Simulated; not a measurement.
## How well does each level of theory give the band gap of fluorite CaF₂?

Reference value: 11.8 eV (measured, temperature not stated, not corrected to a static lattice, indirect, our sources range from 11.80 to 12.00; as tabulated in Cadelano and Cappellini (2011), arXiv:1107.5962).

Q: What do PBE, rVV10, B3LYP (VWN-RPA form), Hartree–Fock, G0W0@HSE06 give, and how far is each from the reference?

A: 
```
level (code)                         value (eV)  cell (Å³/atom)  difference (eV)
-----------------------------  ----------------  --------------  ---------------
PBE                    7.30 (indirect)           13.59            -4.50
rVV10                  6.83 (indirect)           13.68            -4.97
B3LYP (VWN-RPA form)   9.62 (indirect)           13.59            -2.18
Hartree–Fock          18.97 (indirect)           13.59            +7.17
G0W0@HSE06            12.06 (indirect)           13.61            +0.26
```

Closest of the ranked levels: G0W0@HSE06 (+0.26 eV). Farthest off among them: Hartree–Fock (+7.17 eV).

Semilocal Kohn–Sham gaps run low as a rule, and all computed gaps are for a static lattice, while measured ones hold electron–phonon shifts unless said otherwise.  G0W0@HSE06: GW on a hybrid start was not checked against another program. Values are at the measured cell; rVV10 at the level's own relaxed cell. Cutoffs and k meshes differ between the levels. The program's density-functional and Hartree–Fock values are scalar-relativistic unless marked +SOC, with PAW data made under PBE.

Differences are worked out from the printed values.

The program is an electronic-structure code.
